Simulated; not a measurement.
# BeF (doublet): PBE, r2SCAN, PBE0, B3LYP, BHLYP, CAM-B3LYP over a scan of the distance F1–Be2, cc-pVTZ

How well do these functionals follow the top wave-function level for BeF (doublet) over a scan of the distance F1–Be2?

Program: an electronic-structure code, Gaussian basis. Level of theory: cc-pVTZ, all electrons in the functionals. These are calculated values, not measurements.

The runs, in order: PBE, r2SCAN, PBE0, B3LYP, BHLYP, CAM-B3LYP, at 1.210 Å; 1.370 Å; 1.477 Å; 1.917 Å; 2.510 Å; 3.647 Å.

21 further runs of the same task are left out: 10 for a known fault of the program, 9 that didn't finish, 2 set aside as unsound or not needed.

### 1 What is computed

The geometry derives from a PBE0/def2-TZVP stationary point (not a proven minimum). One bond is set to the value named and the two fragments are kept rigid.

2 atoms, charge 0, spin multiplicity 2.

Atoms are counted from 1 here; the program's logs count them from 0.

Bond lengths: F1–Be2 1.370 Å.

No dispersion term is added. B3LYP takes the VWN-RPA correlation.

The geometry shown and the zero of energy belong to the point 1.370 Å. The yardstick, UCCSDT(Q), and other wave-function levels (R restricted, U unrestricted, valence and pair active spaces) come from earlier runs.

### 2 PBE, 1.210 Å

The input, in.yaml:

```yaml
crystal:
  periodic: [false, false, false]
  atoms:
    - {symbol: F, position_ang: [0.000000, 0.000000, 0.000000]}
    - {symbol: Be, position_ang: [0.000000, 0.000000, 1.210000]}
basis:
  gaussian: {orbitals: cc-pVTZ}
magnetization: {spin_polarized: true, initial_magnetization: 1}
hamiltonian: {xc: {name: PBE}}
output: {orbitals: {seedname: orbitals}}
```

The run is started by

```console
> dft run in.yaml --threads 1 --pin off --events-out ev --progress --plain --max-ram 2393MiB
```

The log of the run:

```text
Functional definition: PBE
  name "PBE"
  cite "Perdew, Burke & Ernzerhof, Phys. Rev. Lett. 77, 3865 (1996) doi:10.1103/PhysRevLett.77.3865"
  parent pbe
  parameter kappa = 0.804
  parameter beta = 0.06672455060314922
  exchange = pbe_x(kappa = kappa, mu = beta*pi^2/3)
  correlation = pbe_c(beta = beta)
308 factors; their error is unknown
mean field evaluation 1: about -3113.1264 eV, gradient 3.1e1 eV
mean field evaluation 2: about -3098.4406 eV, gradient 7.6e1 eV
mean field evaluation 4: about -3115.7272 eV, gradient 1.1e0 eV
mean field evaluation 8: about -3115.7113 eV, gradient 4.9e-3 eV
mean field -3115.71125188 eV, -114.5002766016 hartree, gradient 4.1e-5 eV, S^2 0.751065; 0 other end points of the search recorded, 0 dependent functions left out
reference -3115.71129112 eV, -114.5002780435 hartree; 7, 6 occupied and 53, 54 virtual orbitals, 308 factors
Total energy: -3115.71129112 eV, -114.5002780435 hartree
```

Run time: 1.5 s. Hardware: 1 thread of Intel Xeon at 2.50GHz, shared host.

From the report: ⟨S²⟩ of the determinant 0.751 (pure doublet: 0.75).

### 3 PBE, 1.370 Å

Edit in.yaml of step 2 so:

```diff
@@ -4,3 +4,3 @@
     - {symbol: F, position_ang: [0.000000, 0.000000, 0.000000]}
-    - {symbol: Be, position_ang: [0.000000, 0.000000, 1.210000]}
+    - {symbol: Be, position_ang: [0.000000, 0.000000, 1.370100]}
 basis:
```

The command is unchanged.

The log of the run (excerpt; [...] marks lines left out):

```text
Functional definition: PBE
  name "PBE"
  cite "Perdew, Burke & Ernzerhof, Phys. Rev. Lett. 77, 3865 (1996) doi:10.1103/PhysRevLett.77.3865"
  parent pbe
[...]
308 factors; their error is unknown
[...]
mean field -3116.37204889 eV, -114.5245604440 hartree, gradient 7.3e-5 eV, S^2 0.751198; 0 other end points of the search recorded, 0 dependent functions left out
reference -3116.37208815 eV, -114.5245618867 hartree; 7, 6 occupied and 53, 54 virtual orbitals, 308 factors
Total energy: -3116.37208815 eV, -114.5245618867 hartree
```

It took 1 s on 1 thread of Intel Xeon at 2.50GHz, shared host.

From the report: ⟨S²⟩ of the determinant 0.751 (pure doublet: 0.75).

### 4 PBE, 1.477 Å

Edit in.yaml of step 3 so:

```diff
@@ -4,3 +4,3 @@
     - {symbol: F, position_ang: [0.000000, 0.000000, 0.000000]}
-    - {symbol: Be, position_ang: [0.000000, 0.000000, 1.370100]}
+    - {symbol: Be, position_ang: [0.000000, 0.000000, 1.477000]}
 basis:
```

Launched as before.

The log of the run (excerpt; [...] marks lines left out):

```text
Functional definition: PBE
  name "PBE"
  cite "Perdew, Burke & Ernzerhof, Phys. Rev. Lett. 77, 3865 (1996) doi:10.1103/PhysRevLett.77.3865"
  parent pbe
[...]
308 factors; their error is unknown
[...]
mean field -3116.23019635 eV, -114.5193474593 hartree, gradient 1.1e-5 eV, S^2 0.751309; 0 other end points of the search recorded, 0 dependent functions left out
reference -3116.23023504 eV, -114.5193488809 hartree; 7, 6 occupied and 53, 54 virtual orbitals, 308 factors
Total energy: -3116.23023504 eV, -114.5193488809 hartree
```

It took 0.79 s on 1 thread of Intel Xeon at 2.50GHz, shared host.

From the report: ⟨S²⟩ of the determinant 0.751 (pure doublet: 0.75).

From 1.370 Å: +3.3 kcal/mol.

### 5 PBE, 1.917 Å

Edit in.yaml of step 4 so:

```diff
@@ -4,3 +4,3 @@
     - {symbol: F, position_ang: [0.000000, 0.000000, 0.000000]}
-    - {symbol: Be, position_ang: [0.000000, 0.000000, 1.477000]}
+    - {symbol: Be, position_ang: [0.000000, 0.000000, 1.917000]}
 basis:
```

Launched as before.

The log of the run (excerpt; [...] marks lines left out):

```text
Functional definition: PBE
  name "PBE"
  cite "Perdew, Burke & Ernzerhof, Phys. Rev. Lett. 77, 3865 (1996) doi:10.1103/PhysRevLett.77.3865"
  parent pbe
[...]
308 factors; their error is unknown
[...]
mean field -3114.34952299 eV, -114.4502339881 hartree, gradient 1.0e-5 eV, S^2 0.752092; 0 other end points of the search recorded, 0 dependent functions left out
reference -3114.34955902 eV, -114.4502353121 hartree; 7, 6 occupied and 53, 54 virtual orbitals, 308 factors
Total energy: -3114.34955902 eV, -114.4502353121 hartree
```

Wall time 1.1 s (1 thread of Intel Xeon at 2.50GHz, shared host).

From the report: ⟨S²⟩ of the determinant 0.752 (pure doublet: 0.75).

From 1.370 Å: +46.6 kcal/mol.

### 6 PBE, 2.510 Å

Edit in.yaml of step 5 so:

```diff
@@ -4,3 +4,3 @@
     - {symbol: F, position_ang: [0.000000, 0.000000, 0.000000]}
-    - {symbol: Be, position_ang: [0.000000, 0.000000, 1.917000]}
+    - {symbol: Be, position_ang: [0.000000, 0.000000, 2.510000]}
 basis:
```

Same command.

The log of the run (excerpt; [...] marks lines left out):

```text
Functional definition: PBE
  name "PBE"
  cite "Perdew, Burke & Ernzerhof, Phys. Rev. Lett. 77, 3865 (1996) doi:10.1103/PhysRevLett.77.3865"
  parent pbe
[...]
308 factors; their error is unknown
[...]
mean field -3112.11478252 eV, -114.3681087905 hartree, gradient 1.1e-5 eV, S^2 0.765426; 6 other end points of the search recorded, 0 dependent functions left out
reference -3112.11481465 eV, -114.3681099711 hartree; 7, 6 occupied and 53, 54 virtual orbitals, 308 factors
Total energy: -3112.11481465 eV, -114.3681099711 hartree
```

Wall time 4.1 s (1 thread of Intel Xeon at 2.50GHz, shared host).

From the report: ⟨S²⟩ of the determinant 0.765 (pure doublet: 0.75).

From 1.370 Å: +98.2 kcal/mol.

### 7 PBE, 3.647 Å

Edit in.yaml of step 6 so:

```diff
@@ -4,3 +4,3 @@
     - {symbol: F, position_ang: [0.000000, 0.000000, 0.000000]}
-    - {symbol: Be, position_ang: [0.000000, 0.000000, 2.510000]}
+    - {symbol: Be, position_ang: [0.000000, 0.000000, 3.647000]}
 basis:
```

Launched as before.

The log of the run (excerpt; [...] marks lines left out):

```text
Functional definition: PBE
  name "PBE"
  cite "Perdew, Burke & Ernzerhof, Phys. Rev. Lett. 77, 3865 (1996) doi:10.1103/PhysRevLett.77.3865"
  parent pbe
[...]
308 factors; their error is unknown
[...]
mean field -3110.71025627 eV, -114.3164934028 hartree, gradient 1.4e-6 eV, S^2 0.763195; 9 other end points of the search recorded, 0 dependent functions left out
reference -3110.71029000 eV, -114.3164946423 hartree; 7, 6 occupied and 53, 54 virtual orbitals, 308 factors
Total energy: -3110.71029000 eV, -114.3164946423 hartree
```

It took 6.5 s on 1 thread of Intel Xeon at 2.50GHz, shared host.

From the report: ⟨S²⟩ of the determinant 0.763 (pure doublet: 0.75).

From 1.370 Å: +130.6 kcal/mol.

### 8 r2SCAN, 1.210 Å

The input, in.yaml:

```yaml
crystal:
  periodic: [false, false, false]
  atoms:
    - {symbol: F, position_ang: [0.000000, 0.000000, 0.000000]}
    - {symbol: Be, position_ang: [0.000000, 0.000000, 1.210000]}
basis:
  gaussian: {orbitals: cc-pVTZ}
magnetization: {spin_polarized: true, initial_magnetization: 1}
hamiltonian: {xc: {name: r2SCAN}}
output: {forces: true}
```

Same command.

The log of the run (excerpt; [...] marks lines left out):

```text
Functional definition: r2SCAN
  name "r2SCAN"
  cite "Furness, Kaplan, Ning, Perdew & Sun, J. Phys. Chem. Lett. 11, 8208 (2020) doi:10.1021/acs.jpclett.0c02405"
  cite "Furness, Kaplan, Ning, Perdew & Sun, J. Phys. Chem. Lett. 11, 9248 (2020) doi:10.1021/acs.jpclett.0c03077"
  parent r2scan
[...]
308 factors; their error is unknown
[...]
mean field -3117.85247589 eV, -114.5789651328 hartree, gradient 2.3e-5 eV, S^2 0.751534; 0 other end points of the search recorded, 0 dependent functions left out
[...]
reference -3117.85249641 eV, -114.5789658866 hartree; 7, 6 occupied and 53, 54 virtual orbitals, 308 factors
Total energy: -3117.85249641 eV, -114.5789658866 hartree
Atom 0 at     0.000000     0.000000     0.000000 Å, force     0.000000     0.000000    -9.297559 eV/Å
Atom 1 at     0.000000     0.000000     1.210000 Å, force    -0.000000    -0.000000     9.297559 eV/Å
Dipole moment:    -0.000000     0.000000     0.096930 e Å
```

Run time: 3 s. Hardware: 1 thread of Intel Xeon at 2.50GHz, shared host.

From the report: ⟨S²⟩ of the determinant 0.752 (pure doublet: 0.75).

### 9 r2SCAN, 1.370 Å

Edit in.yaml of step 8 so:

```diff
@@ -4,3 +4,3 @@
     - {symbol: F, position_ang: [0.000000, 0.000000, 0.000000]}
-    - {symbol: Be, position_ang: [0.000000, 0.000000, 1.210000]}
+    - {symbol: Be, position_ang: [0.000000, 0.000000, 1.370100]}
 basis:
```

Same command.

The log of the run (excerpt; [...] marks lines left out):

```text
Functional definition: r2SCAN
  name "r2SCAN"
  cite "Furness, Kaplan, Ning, Perdew & Sun, J. Phys. Chem. Lett. 11, 8208 (2020) doi:10.1021/acs.jpclett.0c02405"
  cite "Furness, Kaplan, Ning, Perdew & Sun, J. Phys. Chem. Lett. 11, 9248 (2020) doi:10.1021/acs.jpclett.0c03077"
  parent r2scan
[...]
308 factors; their error is unknown
[...]
mean field -3118.48465947 eV, -114.6021974508 hartree, gradient 3.0e-5 eV, S^2 0.751561; 0 other end points of the search recorded, 0 dependent functions left out
[...]
reference -3118.48467971 eV, -114.6021981944 hartree; 7, 6 occupied and 53, 54 virtual orbitals, 308 factors
Total energy: -3118.48467971 eV, -114.6021981944 hartree
Atom 0 at     0.000000     0.000000     0.000000 Å, force    -0.000000     0.000000    -0.007795 eV/Å
Atom 1 at     0.000000     0.000000     1.370100 Å, force     0.000000    -0.000000     0.007795 eV/Å
Dipole moment:    -0.000000     0.000000     0.224880 e Å
```

Run time: 2.4 s. Hardware: 1 thread of Intel Xeon at 2.50GHz, shared host.

From the report: ⟨S²⟩ of the determinant 0.752 (pure doublet: 0.75).

### 10 r2SCAN, 1.477 Å

Edit in.yaml of step 9 so:

```diff
@@ -4,3 +4,3 @@
     - {symbol: F, position_ang: [0.000000, 0.000000, 0.000000]}
-    - {symbol: Be, position_ang: [0.000000, 0.000000, 1.370100]}
+    - {symbol: Be, position_ang: [0.000000, 0.000000, 1.477000]}
 basis:
```

Launched as before.

The log of the run (excerpt; [...] marks lines left out):

```text
Functional definition: r2SCAN
  name "r2SCAN"
  cite "Furness, Kaplan, Ning, Perdew & Sun, J. Phys. Chem. Lett. 11, 8208 (2020) doi:10.1021/acs.jpclett.0c02405"
  cite "Furness, Kaplan, Ning, Perdew & Sun, J. Phys. Chem. Lett. 11, 9248 (2020) doi:10.1021/acs.jpclett.0c03077"
  parent r2scan
[...]
308 factors; their error is unknown
[...]
mean field -3118.32138544 eV, -114.5961972409 hartree, gradient 8.7e-5 eV, S^2 0.751611; 0 other end points of the search recorded, 0 dependent functions left out
[...]
reference -3118.32140559 eV, -114.5961979811 hartree; 7, 6 occupied and 53, 54 virtual orbitals, 308 factors
Total energy: -3118.32140559 eV, -114.5961979811 hartree
Atom 0 at     0.000000     0.000000     0.000000 Å, force    -0.000000     0.000000     2.762491 eV/Å
Atom 1 at     0.000000     0.000000     1.477000 Å, force     0.000000    -0.000000    -2.762491 eV/Å
Dipole moment:    -0.000000    -0.000000     0.315152 e Å
```

Run time: 1.8 s. Hardware: 1 thread of Intel Xeon at 2.50GHz, shared host.

From the report: ⟨S²⟩ of the determinant 0.752 (pure doublet: 0.75).

From 1.370 Å: +3.8 kcal/mol.

### 11 r2SCAN, 1.917 Å

The input, in.yaml:

```yaml
crystal:
  periodic: [false, false, false]
  atoms:
    - {symbol: F, position_ang: [0.000000, 0.000000, 0.000000]}
    - {symbol: Be, position_ang: [0.000000, 0.000000, 1.917000]}
basis:
  gaussian: {orbitals: cc-pVTZ}
magnetization: {spin_polarized: true, initial_magnetization: 1}
hamiltonian: {xc: {name: r2SCAN}}
```

Same command.

The log of the run (excerpt; [...] marks lines left out):

```text
Functional definition: r2SCAN
  name "r2SCAN"
  cite "Furness, Kaplan, Ning, Perdew & Sun, J. Phys. Chem. Lett. 11, 8208 (2020) doi:10.1021/acs.jpclett.0c02405"
  cite "Furness, Kaplan, Ning, Perdew & Sun, J. Phys. Chem. Lett. 11, 9248 (2020) doi:10.1021/acs.jpclett.0c03077"
  parent r2scan
[...]
308 factors; their error is unknown
[...]
mean field -3116.35815534 eV, -114.5240498654 hartree, gradient 1.5e-5 eV, S^2 0.752634; 0 other end points of the search recorded, 0 dependent functions left out
reference -3116.35817395 eV, -114.5240505492 hartree; 7, 6 occupied and 53, 54 virtual orbitals, 308 factors
Total energy: -3116.35817395 eV, -114.5240505492 hartree
```

Run time: 2.3 s. Hardware: 1 thread of Intel Xeon at 2.50GHz, shared host.

From the report: ⟨S²⟩ of the determinant 0.753 (pure doublet: 0.75).

From 1.370 Å: +49.0 kcal/mol.

### 12 r2SCAN, 2.510 Å

Edit in.yaml of step 11 so:

```diff
@@ -4,3 +4,3 @@
     - {symbol: F, position_ang: [0.000000, 0.000000, 0.000000]}
-    - {symbol: Be, position_ang: [0.000000, 0.000000, 1.917000]}
+    - {symbol: Be, position_ang: [0.000000, 0.000000, 2.510000]}
 basis:
```

Launched as before.

The log of the run (excerpt; [...] marks lines left out):

```text
Functional definition: r2SCAN
  name "r2SCAN"
  cite "Furness, Kaplan, Ning, Perdew & Sun, J. Phys. Chem. Lett. 11, 8208 (2020) doi:10.1021/acs.jpclett.0c02405"
  cite "Furness, Kaplan, Ning, Perdew & Sun, J. Phys. Chem. Lett. 11, 9248 (2020) doi:10.1021/acs.jpclett.0c03077"
  parent r2scan
[...]
308 factors; their error is unknown
[...]
mean field -3114.05075674 eV, -114.4392545309 hartree, gradient 3.8e-5 eV, S^2 0.791049; 4 other end points of the search recorded, 0 dependent functions left out
reference -3114.05077341 eV, -114.4392551433 hartree; 7, 6 occupied and 53, 54 virtual orbitals, 308 factors
Total energy: -3114.05077341 eV, -114.4392551433 hartree
```

It took 7.5 s on 1 thread of Intel Xeon at 2.50GHz, shared host.

From the report: ⟨S²⟩ of the determinant 0.791 (pure doublet: 0.75).

From 1.370 Å: +102.2 kcal/mol.

### 13 r2SCAN, 3.647 Å

Edit in.yaml of step 12 so:

```diff
@@ -4,3 +4,3 @@
     - {symbol: F, position_ang: [0.000000, 0.000000, 0.000000]}
-    - {symbol: Be, position_ang: [0.000000, 0.000000, 2.510000]}
+    - {symbol: Be, position_ang: [0.000000, 0.000000, 3.647000]}
 basis:
```

Launched as before.

The log of the run (excerpt; [...] marks lines left out):

```text
Functional definition: r2SCAN
  name "r2SCAN"
  cite "Furness, Kaplan, Ning, Perdew & Sun, J. Phys. Chem. Lett. 11, 8208 (2020) doi:10.1021/acs.jpclett.0c02405"
  cite "Furness, Kaplan, Ning, Perdew & Sun, J. Phys. Chem. Lett. 11, 9248 (2020) doi:10.1021/acs.jpclett.0c03077"
  parent r2scan
[...]
308 factors; their error is unknown
[...]
mean field -3112.62816970 eV, -114.3869754213 hartree, gradient 8.8e-6 eV, S^2 0.811309; 9 other end points of the search recorded, 0 dependent functions left out
reference -3112.62818648 eV, -114.3869760381 hartree; 7, 6 occupied and 53, 54 virtual orbitals, 308 factors
Total energy: -3112.62818648 eV, -114.3869760381 hartree
```

Run time: 15 s. Hardware: 1 thread of Intel Xeon at 2.50GHz, shared host.

From the report: ⟨S²⟩ of the determinant 0.811 (pure doublet: 0.75).

From 1.370 Å: +135.1 kcal/mol.

### 14 PBE0, 1.210 Å

The input, in.yaml:

```yaml
crystal:
  periodic: [false, false, false]
  atoms:
    - {symbol: F, position_ang: [0.000000, 0.000000, 0.000000]}
    - {symbol: Be, position_ang: [0.000000, 0.000000, 1.210000]}
basis:
  gaussian: {orbitals: cc-pVTZ}
magnetization: {spin_polarized: true, initial_magnetization: 1}
hamiltonian: {xc: {name: PBE0}}
output: {forces: true, orbitals: {seedname: orbitals}}
```

The command is unchanged.

The log of the run (excerpt; [...] marks lines left out):

```text
Functional definition: PBE0
  name "PBE0"
  cite "Adamo & Barone, J. Chem. Phys. 110, 6158 (1999) doi:10.1063/1.478522"
  cite "Perdew, Burke & Ernzerhof, Phys. Rev. Lett. 77, 3865 (1996) doi:10.1103/PhysRevLett.77.3865"
  parent pbe
[...]
308 factors; their error is unknown
[...]
mean field -3115.90180208 eV, -114.5072791922 hartree, gradient 8.7e-6 eV, S^2 0.750891; 0 other end points of the search recorded, 0 dependent functions left out
[...]
reference -3115.90183194 eV, -114.5072802895 hartree; 7, 6 occupied and 53, 54 virtual orbitals, 308 factors
Total energy: -3115.90183194 eV, -114.5072802895 hartree
Atom 0 at     0.000000     0.000000     0.000000 Å, force    -0.000000    -0.000000    -9.039791 eV/Å
Atom 1 at     0.000000     0.000000     1.210000 Å, force     0.000000     0.000000     9.039791 eV/Å
Dipole moment:    -0.000000     0.000000     0.099552 e Å
```

Wall time 1.6 s (1 thread of Intel Xeon at 2.50GHz, shared host).

From the report: ⟨S²⟩ of the determinant 0.751 (pure doublet: 0.75).

### 15 PBE0, 1.370 Å

Edit in.yaml of step 14 so:

```diff
@@ -4,3 +4,3 @@
     - {symbol: F, position_ang: [0.000000, 0.000000, 0.000000]}
-    - {symbol: Be, position_ang: [0.000000, 0.000000, 1.210000]}
+    - {symbol: Be, position_ang: [0.000000, 0.000000, 1.370100]}
 basis:
```

Launched as before.

The log of the run (excerpt; [...] marks lines left out):

```text
Functional definition: PBE0
  name "PBE0"
  cite "Adamo & Barone, J. Chem. Phys. 110, 6158 (1999) doi:10.1063/1.478522"
  cite "Perdew, Burke & Ernzerhof, Phys. Rev. Lett. 77, 3865 (1996) doi:10.1103/PhysRevLett.77.3865"
  parent pbe
[...]
308 factors; their error is unknown
[...]
mean field -3116.49797637 eV, -114.5291881933 hartree, gradient 1.8e-5 eV, S^2 0.750895; 0 other end points of the search recorded, 0 dependent functions left out
[...]
reference -3116.49800603 eV, -114.5291892833 hartree; 7, 6 occupied and 53, 54 virtual orbitals, 308 factors
Total energy: -3116.49800603 eV, -114.5291892833 hartree
Atom 0 at     0.000000     0.000000     0.000000 Å, force     0.000000     0.000000     0.188320 eV/Å
Atom 1 at     0.000000     0.000000     1.370100 Å, force    -0.000000    -0.000000    -0.188320 eV/Å
Dipole moment:    -0.000000     0.000000     0.231454 e Å
```

It took 1.5 s on 1 thread of Intel Xeon at 2.50GHz, shared host.

From the report: ⟨S²⟩ of the determinant 0.751 (pure doublet: 0.75).

Orbitals, density, ELF and potential are computed afterwards from the orbital file.

Frontier orbitals at PBE0/cc-pVTZ (alpha spin), with the share of their density that lies nearest to each atom:

```
orbital  energy (eV)            lies on
   HOMO        -6.41           Be2 96 %
   LUMO        -0.59  Be2 82 %; F1 18 %
```

ELF in a plane through or near 2 of the atoms.

Ten even steps from ' ' (0.00) to '@' (1.00):
```
                                                        
                                  ....::....            
                                ..--==**++++--::        
                                ..++##%%%%%%##**--      
                    ......      ::++##@@@@@@%%%%++::    
              ....::----::::....::++##@@@@@@@@@@%%==::  
            ..::==++++++++==--::..==**@@@@@@@@@@@@##++..
          ..::==**##########==::  ..--%%@@@@@@@@@@%%##::
          ..==++##%%%%##%%%%--..::....++@@@@@@@@@@@@%%--
          ..==**%%%%++::##%%::--@@##++==@@@@@@@@@@@@%%--
          ..==**%%%%==::##%%::--@@%%++==@@@@@@@@@@@@%%--
          ..==++##%%%%%%%%%%--..--::..++@@@@@@@@@@@@%%--
          ..::==**########**==::  ..--%%@@@@@@@@@@%%##::
            ..::==++++++++==--::..==**@@@@@@@@@@@@##++..
              ....::----::::....::++##@@@@@@@@@@%%==::  
                    ......      ::++##@@@@@@@@%%++..    
                                ..++##%%%%%%##**--..    
                                ..--==++++++--::        
                                  ..........            
                                                        
```
The map spans 6.6 Å across and 5.2 Å up, centred on the molecule. Atoms in the plane (x, y in Å): F1 (-0.7, 0.0), Be2 (0.7, 0.0).

log10 of the density (e/Å³) in the same plane.

Ten even steps from '0' (-4.0) to '9' (1.2):
```
0000000000001111122211111000
0000000001111222222222221110
0000000112222233333333222111
0000011223333333344433332221
0000112234444444444444333221
0000223345555555455544443322
0001234456666655555555443332
0002345567777766666655544332
0012345678998877877665554332
0012345679999878998666554332
0012445679999878998666554332
0012345678998877776665554332
0002345567777766666655544332
0001234456666655555555443332
0000223445555555455544443322
0000112234444444444444333221
0000012233333333444433332221
0000000112222233333333222111
0000000001111222222222221110
0000000000001111122211111000
```
The map spans 6.6 Å across and 5.2 Å up, centred on the molecule. Atoms in the plane (x, y in Å): F1 (-0.7, 0.0), Be2 (0.7, 0.0).

On the surface of density 0.002 e/bohr³ the electrostatic potential runs from -1.08 V near F1 to 1.82 V near Be2.

The spin density lies nearest to Be2 95 %.

[end of part 1 of 3]
